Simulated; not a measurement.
**BH₃Cl (doublet): PBE, r2SCAN, PBE0 over a scan of the distance B1–H4 along a hydrogen transfer, cc-pVDZ**

Aim: run BH₃Cl (doublet) with these functionals over a scan of the distance B1–H4 along a hydrogen transfer, and hold them against the top wave-function level at the same points.

Method: cc-pVDZ, all electrons in the functionals; program: unnamed code, Gaussian basis.

Plan: PBE, r2SCAN, PBE0, at 1.110 Å; 1.194 Å; 1.299 Å; 1.404 Å; 1.510 Å; 1.615 Å; 1.721 Å; 1.826 Å; 1.932 Å.

7 further runs of the same task are left out: 1 for a known fault of the program, 6 that didn't finish.

**1. The geometry**

The geometry derives from fragments relaxed apart (PBE0/def2-TZVP) and kept rigid, so it is no stationary point. A hydrogen atom is moved between rigid fragments.

5 atoms, charge 0, spin multiplicity 2.

Atoms are counted from 1 here; the program's logs count them from 0.

Bond lengths: B1–H2 1.193 Å, B1–H3 1.193 Å, B1–H4 1.193 Å. Angles: H2–B1–H3 120.0°, H2–B1–H4 120.0°, H3–B1–H4 120.0°.

No dispersion term is added.

The geometry shown and the zero of energy belong to the point 1.194 Å. The yardstick, UCCSDT(Q), and other wave-function levels (R restricted, U unrestricted, valence and pair active spaces) come from earlier runs.

**2. PBE, 1.110 Å**

The input, in.yaml:

```yaml
crystal:
  periodic: [false, false, false]
  atoms:
    - {symbol: B, position_ang: [-2.359054, 0.000000, 0.000000]}
    - {symbol: H, position_ang: [-2.955787, 1.033571, 0.000000]}
    - {symbol: H, position_ang: [-2.955787, -1.033571, 0.000000]}
    - {symbol: H, position_ang: [-1.249054, 0.000000, 0.000000]}
    - {symbol: Cl, position_ang: [0.922946, 0.000000, 0.000000]}
basis:
  gaussian: {orbitals: cc-pVDZ}
magnetization: {spin_polarized: true, initial_magnetization: 1}
hamiltonian: {xc: {name: PBE}}
output: {orbitals: {seedname: orbitals}}
```

Launch:

```bash
$ dft run in.yaml --threads 1 --pin off --events-out ev --progress --plain --max-ram 2393MiB
```

Log, shortened:

```text
Functional definition: PBE
  name "PBE"
  cite "Perdew, Burke & Ernzerhof, Phys. Rev. Lett. 77, 3865 (1996) doi:10.1103/PhysRevLett.77.3865"
  parent pbe
[...]
592 factors; their error is unknown
[...]
mean field -13238.10566337 eV, -486.4914100186 hartree, gradient 1.3e-5 eV, S^2 0.751486; 9 other end points of the search recorded, 0 dependent functions left out
reference -13238.10569156 eV, -486.4914110546 hartree; 13, 12 occupied and 34, 35 virtual orbitals, 592 factors
Total energy: -13238.10569156 eV, -486.4914110546 hartree
```

Wall time 4.1 s (1 thread of Arm Neoverse V2, shared host).

From the report: ⟨S²⟩ of the determinant 0.751 (pure doublet: 0.75).

**3. PBE, 1.194 Å**

The input, in.yaml:

```yaml
crystal:
  periodic: [false, false, false]
  atoms:
    - {symbol: B, position_ang: [-2.360761, 0.000000, 0.000000]}
    - {symbol: H, position_ang: [-2.957494, 1.033571, 0.000000]}
    - {symbol: H, position_ang: [-2.957494, -1.033571, 0.000000]}
    - {symbol: H, position_ang: [-1.167295, 0.000000, 0.000000]}
    - {symbol: Cl, position_ang: [0.921239, 0.000000, 0.000000]}
basis:
  gaussian: {orbitals: cc-pVDZ}
magnetization: {spin_polarized: true, initial_magnetization: 1}
hamiltonian: {xc: {name: PBE}}
output: {orbitals: {seedname: orbitals}}
```

The command is unchanged.

Log, shortened:

```text
Functional definition: PBE
  name "PBE"
  cite "Perdew, Burke & Ernzerhof, Phys. Rev. Lett. 77, 3865 (1996) doi:10.1103/PhysRevLett.77.3865"
  parent pbe
[...]
592 factors; their error is unknown
[...]
mean field -13238.31840771 eV, -486.4992282290 hartree, gradient 2.8e-5 eV, S^2 0.751578; 7 other end points of the search recorded, 0 dependent functions left out
reference -13238.31843581 eV, -486.4992292616 hartree; 13, 12 occupied and 34, 35 virtual orbitals, 592 factors
Total energy: -13238.31843581 eV, -486.4992292616 hartree
```

It took 3.8 s on 1 thread of Arm Neoverse V2, shared host.

From the report: ⟨S²⟩ of the determinant 0.752 (pure doublet: 0.75).

**4. PBE, 1.299 Å**

The input, in.yaml:

```yaml
crystal:
  periodic: [false, false, false]
  atoms:
    - {symbol: B, position_ang: [-2.362919, 0.000000, 0.000000]}
    - {symbol: H, position_ang: [-2.959652, 1.033571, 0.000000]}
    - {symbol: H, position_ang: [-2.959652, -1.033571, 0.000000]}
    - {symbol: H, position_ang: [-1.063919, 0.000000, 0.000000]}
    - {symbol: Cl, position_ang: [0.919081, 0.000000, 0.000000]}
basis:
  gaussian: {orbitals: cc-pVDZ}
magnetization: {spin_polarized: true, initial_magnetization: 1}
hamiltonian: {xc: {name: PBE}}
output: {orbitals: {seedname: orbitals}}
```

The command is unchanged.

Log, shortened:

```text
Functional definition: PBE
  name "PBE"
  cite "Perdew, Burke & Ernzerhof, Phys. Rev. Lett. 77, 3865 (1996) doi:10.1103/PhysRevLett.77.3865"
  parent pbe
[...]
592 factors; their error is unknown
[...]
mean field -13238.37280070 eV, -486.5012271344 hartree, gradient 3.3e-5 eV, S^2 0.751843; 7 other end points of the search recorded, 0 dependent functions left out
reference -13238.37282871 eV, -486.5012281636 hartree; 13, 12 occupied and 34, 35 virtual orbitals, 592 factors
Total energy: -13238.37282871 eV, -486.5012281636 hartree
```

It took 3.8 s on 1 thread of Arm Neoverse V2, shared host.

From the report: ⟨S²⟩ of the determinant 0.752 (pure doublet: 0.75).

From 1.194 Å: -0.054 eV.

**5. PBE, 1.404 Å**

The input, in.yaml:

```yaml
crystal:
  periodic: [false, false, false]
  atoms:
    - {symbol: B, position_ang: [-2.365066, 0.000000, 0.000000]}
    - {symbol: H, position_ang: [-2.961799, 1.033571, 0.000000]}
    - {symbol: H, position_ang: [-2.961799, -1.033571, 0.000000]}
    - {symbol: H, position_ang: [-0.961066, 0.000000, 0.000000]}
    - {symbol: Cl, position_ang: [0.916934, 0.000000, 0.000000]}
basis:
  gaussian: {orbitals: cc-pVDZ}
magnetization: {spin_polarized: true, initial_magnetization: 1}
hamiltonian: {xc: {name: PBE}}
output: {orbitals: {seedname: orbitals}}
```

Launched as before.

Log, shortened:

```text
Functional definition: PBE
  name "PBE"
  cite "Perdew, Burke & Ernzerhof, Phys. Rev. Lett. 77, 3865 (1996) doi:10.1103/PhysRevLett.77.3865"
  parent pbe
[...]
592 factors; their error is unknown
[...]
mean field -13238.30733024 eV, -486.4988211394 hartree, gradient 5.4e-5 eV, S^2 0.752335; 7 other end points of the search recorded, 0 dependent functions left out
reference -13238.30735822 eV, -486.4988221675 hartree; 13, 12 occupied and 34, 35 virtual orbitals, 592 factors
Total energy: -13238.30735822 eV, -486.4988221675 hartree
```

Run time: 2.8 s. Hardware: 1 thread of Arm Neoverse V2, shared host.

From the report: ⟨S²⟩ of the determinant 0.752 (pure doublet: 0.75).

From 1.194 Å: +0.011 eV.

**6. PBE, 1.510 Å**

The input, in.yaml:

```yaml
crystal:
  periodic: [false, false, false]
  atoms:
    - {symbol: B, position_ang: [-2.367234, 0.000000, 0.000000]}
    - {symbol: H, position_ang: [-2.963967, 1.033571, 0.000000]}
    - {symbol: H, position_ang: [-2.963967, -1.033571, 0.000000]}
    - {symbol: H, position_ang: [-0.857234, 0.000000, 0.000000]}
    - {symbol: Cl, position_ang: [0.914766, 0.000000, 0.000000]}
basis:
  gaussian: {orbitals: cc-pVDZ}
magnetization: {spin_polarized: true, initial_magnetization: 1}
hamiltonian: {xc: {name: PBE}}
output: {orbitals: {seedname: orbitals}}
```

The command is unchanged.

Log, shortened:

```text
Functional definition: PBE
  name "PBE"
  cite "Perdew, Burke & Ernzerhof, Phys. Rev. Lett. 77, 3865 (1996) doi:10.1103/PhysRevLett.77.3865"
  parent pbe
[...]
592 factors; their error is unknown
[...]
mean field -13238.21281037 eV, -486.4953475982 hartree, gradient 3.5e-5 eV, S^2 0.752985; 6 other end points of the search recorded, 0 dependent functions left out
reference -13238.21283843 eV, -486.4953486293 hartree; 13, 12 occupied and 34, 35 virtual orbitals, 592 factors
Total energy: -13238.21283843 eV, -486.4953486293 hartree
```

Wall time 3 s (1 thread of Arm Neoverse V2, shared host).

From the report: ⟨S²⟩ of the determinant 0.753 (pure doublet: 0.75).

From 1.194 Å: +0.106 eV.

**7. PBE, 1.615 Å**

The input, in.yaml:

```yaml
crystal:
  periodic: [false, false, false]
  atoms:
    - {symbol: B, position_ang: [-2.369381, 0.000000, 0.000000]}
    - {symbol: H, position_ang: [-2.966114, 1.033571, 0.000000]}
    - {symbol: H, position_ang: [-2.966114, -1.033571, 0.000000]}
    - {symbol: H, position_ang: [-0.754381, 0.000000, 0.000000]}
    - {symbol: Cl, position_ang: [0.912619, 0.000000, 0.000000]}
basis:
  gaussian: {orbitals: cc-pVDZ}
magnetization: {spin_polarized: true, initial_magnetization: 1}
hamiltonian: {xc: {name: PBE}}
output: {orbitals: {seedname: orbitals}}
```

Launched as before.

Log, shortened:

```text
Functional definition: PBE
  name "PBE"
  cite "Perdew, Burke & Ernzerhof, Phys. Rev. Lett. 77, 3865 (1996) doi:10.1103/PhysRevLett.77.3865"
  parent pbe
[...]
592 factors; their error is unknown
[...]
mean field -13238.15431891 eV, -486.4931980767 hartree, gradient 8.3e-6 eV, S^2 0.753374; 6 other end points of the search recorded, 0 dependent functions left out
reference -13238.15434718 eV, -486.4931991157 hartree; 13, 12 occupied and 34, 35 virtual orbitals, 592 factors
Total energy: -13238.15434718 eV, -486.4931991157 hartree
```

It took 3.1 s on 1 thread of Arm Neoverse V2, shared host.

From the report: ⟨S²⟩ of the determinant 0.753 (pure doublet: 0.75).

From 1.194 Å: +0.164 eV.

**8. PBE, 1.721 Å**

The input, in.yaml:

```yaml
crystal:
  periodic: [false, false, false]
  atoms:
    - {symbol: B, position_ang: [-2.371549, 0.000000, 0.000000]}
    - {symbol: H, position_ang: [-2.968282, 1.033571, 0.000000]}
    - {symbol: H, position_ang: [-2.968282, -1.033571, 0.000000]}
    - {symbol: H, position_ang: [-0.650549, 0.000000, 0.000000]}
    - {symbol: Cl, position_ang: [0.910451, 0.000000, 0.000000]}
basis:
  gaussian: {orbitals: cc-pVDZ}
magnetization: {spin_polarized: true, initial_magnetization: 1}
hamiltonian: {xc: {name: PBE}}
output: {orbitals: {seedname: orbitals}}
```

The command is unchanged.

Log, shortened:

```text
Functional definition: PBE
  name "PBE"
  cite "Perdew, Burke & Ernzerhof, Phys. Rev. Lett. 77, 3865 (1996) doi:10.1103/PhysRevLett.77.3865"
  parent pbe
[...]
592 factors; their error is unknown
[...]
mean field -13238.15938361 eV, -486.4933842011 hartree, gradient 1.0e-5 eV, S^2 0.753101; 6 other end points of the search recorded, 0 dependent functions left out
reference -13238.15941219 eV, -486.4933852514 hartree; 13, 12 occupied and 34, 35 virtual orbitals, 592 factors
Total energy: -13238.15941219 eV, -486.4933852514 hartree
```

It took 3.1 s on 1 thread of Arm Neoverse V2, shared host.

From the report: ⟨S²⟩ of the determinant 0.753 (pure doublet: 0.75).

From 1.194 Å: +0.159 eV.

**9. PBE, 1.826 Å**

The input, in.yaml:

```yaml
crystal:
  periodic: [false, false, false]
  atoms:
    - {symbol: B, position_ang: [-2.373696, 0.000000, 0.000000]}
    - {symbol: H, position_ang: [-2.970429, 1.033571, 0.000000]}
    - {symbol: H, position_ang: [-2.970429, -1.033571, 0.000000]}
    - {symbol: H, position_ang: [-0.547696, 0.000000, 0.000000]}
    - {symbol: Cl, position_ang: [0.908304, 0.000000, 0.000000]}
basis:
  gaussian: {orbitals: cc-pVDZ}
magnetization: {spin_polarized: true, initial_magnetization: 1}
hamiltonian: {xc: {name: PBE}}
output: {orbitals: {seedname: orbitals}}
```

The command is unchanged.

Log, shortened:

```text
Functional definition: PBE
  name "PBE"
  cite "Perdew, Burke & Ernzerhof, Phys. Rev. Lett. 77, 3865 (1996) doi:10.1103/PhysRevLett.77.3865"
  parent pbe
[...]
592 factors; their error is unknown
[...]
mean field -13238.20595703 eV, -486.4950957426 hartree, gradient 1.0e-5 eV, S^2 0.752442; 0 other end points of the search recorded, 0 dependent functions left out
reference -13238.20598593 eV, -486.4950968046 hartree; 13, 12 occupied and 34, 35 virtual orbitals, 592 factors
Total energy: -13238.20598593 eV, -486.4950968046 hartree
```

Wall time 0.96 s (1 thread of Arm Neoverse V2, shared host).

From the report: ⟨S²⟩ of the determinant 0.752 (pure doublet: 0.75).

From 1.194 Å: +0.112 eV.

**10. PBE, 1.932 Å**

The input, in.yaml:

```yaml
crystal:
  periodic: [false, false, false]
  atoms:
    - {symbol: B, position_ang: [-2.375864, 0.000000, 0.000000]}
    - {symbol: H, position_ang: [-2.972597, 1.033571, 0.000000]}
    - {symbol: H, position_ang: [-2.972597, -1.033571, 0.000000]}
    - {symbol: H, position_ang: [-0.443864, 0.000000, 0.000000]}
    - {symbol: Cl, position_ang: [0.906136, 0.000000, 0.000000]}
basis:
  gaussian: {orbitals: cc-pVDZ}
magnetization: {spin_polarized: true, initial_magnetization: 1}
hamiltonian: {xc: {name: PBE}}
output: {orbitals: {seedname: orbitals}}
```

Same command.

Log, shortened:

```text
Functional definition: PBE
  name "PBE"
  cite "Perdew, Burke & Ernzerhof, Phys. Rev. Lett. 77, 3865 (1996) doi:10.1103/PhysRevLett.77.3865"
  parent pbe
[...]
592 factors; their error is unknown
[...]
mean field -13238.21447301 eV, -486.4954086990 hartree, gradient 7.7e-6 eV, S^2 0.751911; 0 other end points of the search recorded, 0 dependent functions left out
reference -13238.21450219 eV, -486.4954097713 hartree; 13, 12 occupied and 34, 35 virtual orbitals, 592 factors
Total energy: -13238.21450219 eV, -486.4954097713 hartree
```

It took 0.93 s on 1 thread of Arm Neoverse V2, shared host.

From the report: ⟨S²⟩ of the determinant 0.752 (pure doublet: 0.75).

From 1.194 Å: +0.104 eV.

**11. r2SCAN, 1.110 Å**

The input, in.yaml:

```yaml
crystal:
  periodic: [false, false, false]
  atoms:
    - {symbol: B, position_ang: [-2.359054, 0.000000, 0.000000]}
    - {symbol: H, position_ang: [-2.955787, 1.033571, 0.000000]}
    - {symbol: H, position_ang: [-2.955787, -1.033571, 0.000000]}
    - {symbol: H, position_ang: [-1.249054, 0.000000, 0.000000]}
    - {symbol: Cl, position_ang: [0.922946, 0.000000, 0.000000]}
basis:
  gaussian: {orbitals: cc-pVDZ}
magnetization: {spin_polarized: true, initial_magnetization: 1}
hamiltonian: {xc: {name: r2SCAN}}
```

Launched as before.

Log, shortened:

```text
Functional definition: r2SCAN
  name "r2SCAN"
  cite "Furness, Kaplan, Ning, Perdew & Sun, J. Phys. Chem. Lett. 11, 8208 (2020) doi:10.1021/acs.jpclett.0c02405"
  cite "Furness, Kaplan, Ning, Perdew & Sun, J. Phys. Chem. Lett. 11, 9248 (2020) doi:10.1021/acs.jpclett.0c03077"
  parent r2scan
[...]
592 factors; their error is unknown
[...]
mean field -13243.35152800 eV, -486.6841919878 hartree, gradient 9.2e-6 eV, S^2 0.753361; 8 other end points of the search recorded, 0 dependent functions left out
reference -13243.35153647 eV, -486.6841922992 hartree; 13, 12 occupied and 34, 35 virtual orbitals, 592 factors
Total energy: -13243.35153647 eV, -486.6841922992 hartree
```

Run time: 13 s. Hardware: 1 thread of Arm Neoverse V2, shared host.

From the report: ⟨S²⟩ of the determinant 0.753 (pure doublet: 0.75).

**12. r2SCAN, 1.194 Å**

The input, in.yaml:

```yaml
crystal:
  periodic: [false, false, false]
  atoms:
    - {symbol: B, position_ang: [-2.360761, 0.000000, 0.000000]}
    - {symbol: H, position_ang: [-2.957494, 1.033571, 0.000000]}
    - {symbol: H, position_ang: [-2.957494, -1.033571, 0.000000]}
    - {symbol: H, position_ang: [-1.167295, 0.000000, 0.000000]}
    - {symbol: Cl, position_ang: [0.921239, 0.000000, 0.000000]}
basis:
  gaussian: {orbitals: cc-pVDZ}
magnetization: {spin_polarized: true, initial_magnetization: 1}
hamiltonian: {xc: {name: r2SCAN}}
output: {forces: true}
```

Launched as before.

Log:

```text
Functional definition: r2SCAN
  name "r2SCAN"
  cite "Furness, Kaplan, Ning, Perdew & Sun, J. Phys. Chem. Lett. 11, 8208 (2020) doi:10.1021/acs.jpclett.0c02405"
  cite "Furness, Kaplan, Ning, Perdew & Sun, J. Phys. Chem. Lett. 11, 9248 (2020) doi:10.1021/acs.jpclett.0c03077"
  parent r2scan
  parameter k0 = 0.174
  parameter k1 = 0.065
  parameter a1 = 4.9479
  exchange = r2scan_x(k0 = k0, k1 = k1, a1 = a1)
  correlation = r2scan_c
592 factors; their error is unknown
mean field evaluation 1: about -13242.7869 eV, gradient 9.1e0 eV
mean field evaluation 2: about -13242.4484 eV, gradient 1.1e1 eV
mean field evaluation 4: about -13243.5675 eV, gradient 4.3e-1 eV
mean field evaluation 8: about -13243.5365 eV, gradient 7.0e-2 eV
mean field evaluation 16: about -13243.5366 eV, gradient 3.5e-5 eV
mean field evaluation 32: about -13242.8717 eV, gradient 1.2e-3 eV
mean field -13243.53655725 eV, -486.6909916876 hartree, gradient 1.7e-5 eV, S^2 0.753695; 9 other end points of the search recorded, 0 dependent functions left out
the calculation of the forces begins
reference -13243.53656572 eV, -486.6909919986 hartree; 13, 12 occupied and 34, 35 virtual orbitals, 592 factors
Total energy: -13243.53656572 eV, -486.6909919986 hartree
Atom 0 at    -2.360761     0.000000     0.000000 Å, force    -1.044032    -0.000000    -0.000000 eV/Å
Atom 1 at    -2.957494     1.033571     0.000000 Å, force     0.076022     0.307256    -0.000000 eV/Å
Atom 2 at    -2.957494    -1.033571     0.000000 Å, force     0.076022    -0.307256     0.000000 eV/Å
Atom 3 at    -1.167295     0.000000     0.000000 Å, force     1.133444     0.000000     0.000000 eV/Å
Atom 4 at     0.921239     0.000000     0.000000 Å, force    -0.241457     0.000000    -0.000000 eV/Å
Dipole moment:    -0.381049    -0.000000    -0.000000 e Å
```

It took 12 s on 1 thread of Arm Neoverse V2, shared host.

From the report: ⟨S²⟩ of the determinant 0.754 (pure doublet: 0.75).

**13. r2SCAN, 1.299 Å**

The input, in.yaml:

```yaml
crystal:
  periodic: [false, false, false]
  atoms:
    - {symbol: B, position_ang: [-2.362919, 0.000000, 0.000000]}
    - {symbol: H, position_ang: [-2.959652, 1.033571, 0.000000]}
    - {symbol: H, position_ang: [-2.959652, -1.033571, 0.000000]}
    - {symbol: H, position_ang: [-1.063919, 0.000000, 0.000000]}
    - {symbol: Cl, position_ang: [0.919081, 0.000000, 0.000000]}
basis:
  gaussian: {orbitals: cc-pVDZ}
magnetization: {spin_polarized: true, initial_magnetization: 1}
hamiltonian: {xc: {name: r2SCAN}}
output: {forces: true}
```

Launched as before.

Log:

```text
Functional definition: r2SCAN
  name "r2SCAN"
  cite "Furness, Kaplan, Ning, Perdew & Sun, J. Phys. Chem. Lett. 11, 8208 (2020) doi:10.1021/acs.jpclett.0c02405"
  cite "Furness, Kaplan, Ning, Perdew & Sun, J. Phys. Chem. Lett. 11, 9248 (2020) doi:10.1021/acs.jpclett.0c03077"
  parent r2scan
  parameter k0 = 0.174
  parameter k1 = 0.065
  parameter a1 = 4.9479
  exchange = r2scan_x(k0 = k0, k1 = k1, a1 = a1)
  correlation = r2scan_c
592 factors; their error is unknown
mean field evaluation 1: about -13242.9642 eV, gradient 8.2e0 eV
mean field evaluation 2: about -13242.9306 eV, gradient 8.3e0 eV
mean field evaluation 4: about -13243.5912 eV, gradient 3.4e-1 eV
mean field evaluation 8: about -13243.5592 eV, gradient 7.4e-2 eV
mean field evaluation 16: about -13243.5592 eV, gradient 5.5e-5 eV
mean field evaluation 32: about -13242.6503 eV, gradient 1.2e-5 eV
mean field -13243.55919955 eV, -486.6918237767 hartree, gradient 1.9e-5 eV, S^2 0.754465; 7 other end points of the search recorded, 0 dependent functions left out
the calculation of the forces begins
reference -13243.55920801 eV, -486.6918240874 hartree; 13, 12 occupied and 34, 35 virtual orbitals, 592 factors
Total energy: -13243.55920801 eV, -486.6918240874 hartree
Atom 0 at    -2.362919     0.000000     0.000000 Å, force     0.574091    -0.000000     0.000000 eV/Å
Atom 1 at    -2.959652     1.033571     0.000000 Å, force     0.169603     0.345986    -0.000000 eV/Å
Atom 2 at    -2.959652    -1.033571     0.000000 Å, force     0.169603    -0.345986    -0.000000 eV/Å
Atom 3 at    -1.063919     0.000000     0.000000 Å, force    -0.492600    -0.000000     0.000000 eV/Å
Atom 4 at     0.919081     0.000000     0.000000 Å, force    -0.420698     0.000000    -0.000000 eV/Å
Dipole moment:    -0.497348     0.000000    -0.000000 e Å
```

Wall time 11 s (1 thread of Arm Neoverse V2, shared host).

From the report: ⟨S²⟩ of the determinant 0.754 (pure doublet: 0.75).

From 1.194 Å: -0.023 eV.

**14. r2SCAN, 1.404 Å**

The input, in.yaml:

```yaml
crystal:
  periodic: [false, false, false]
  atoms:
    - {symbol: B, position_ang: [-2.365066, 0.000000, 0.000000]}
    - {symbol: H, position_ang: [-2.961799, 1.033571, 0.000000]}
    - {symbol: H, position_ang: [-2.961799, -1.033571, 0.000000]}
    - {symbol: H, position_ang: [-0.961066, 0.000000, 0.000000]}
    - {symbol: Cl, position_ang: [0.916934, 0.000000, 0.000000]}
basis:
  gaussian: {orbitals: cc-pVDZ}
magnetization: {spin_polarized: true, initial_magnetization: 1}
hamiltonian: {xc: {name: r2SCAN}}
output: {forces: true}
```

The command is unchanged.

Log:

```text
Functional definition: r2SCAN
  name "r2SCAN"
  cite "Furness, Kaplan, Ning, Perdew & Sun, J. Phys. Chem. Lett. 11, 8208 (2020) doi:10.1021/acs.jpclett.0c02405"
  cite "Furness, Kaplan, Ning, Perdew & Sun, J. Phys. Chem. Lett. 11, 9248 (2020) doi:10.1021/acs.jpclett.0c03077"
  parent r2scan
  parameter k0 = 0.174
  parameter k1 = 0.065
  parameter a1 = 4.9479
  exchange = r2scan_x(k0 = k0, k1 = k1, a1 = a1)
  correlation = r2scan_c
592 factors; their error is unknown
mean field evaluation 1: about -13243.0082 eV, gradient 7.5e0 eV
mean field evaluation 2: about -13243.2002 eV, gradient 5.7e0 eV
mean field evaluation 4: about -13243.5024 eV, gradient 4.4e-1 eV
mean field evaluation 8: about -13243.4700 eV, gradient 8.8e-2 eV
mean field evaluation 16: about -13241.7547 eV, gradient 8.0e0 eV
mean field evaluation 32: about -13242.3932 eV, gradient 1.2e0 eV
mean field -13243.47009041 eV, -486.6885490762 hartree, gradient 5.9e-5 eV, S^2 0.755699; 7 other end points of the search recorded, 0 dependent functions left out
the calculation of the forces begins
reference -13243.47009888 eV, -486.6885493874 hartree; 13, 12 occupied and 34, 35 virtual orbitals, 592 factors
Total energy: -13243.47009888 eV, -486.6885493874 hartree
Atom 0 at    -2.365066     0.000000     0.000000 Å, force     1.225986    -0.000000     0.000000 eV/Å
Atom 1 at    -2.961799     1.033571     0.000000 Å, force     0.255929     0.383404    -0.000000 eV/Å
Atom 2 at    -2.961799    -1.033571     0.000000 Å, force     0.255929    -0.383404    -0.000000 eV/Å
Atom 3 at    -0.961066     0.000000     0.000000 Å, force    -1.059895     0.000000     0.000000 eV/Å
Atom 4 at     0.916934     0.000000     0.000000 Å, force    -0.677950     0.000000    -0.000000 eV/Å
Dipole moment:    -0.606676     0.000000    -0.000000 e Å
```

It took 10 s on 1 thread of Arm Neoverse V2, shared host.

From the report: ⟨S²⟩ of the determinant 0.756 (pure doublet: 0.75).

From 1.194 Å: +0.066 eV.

[end of part 1 of 3]
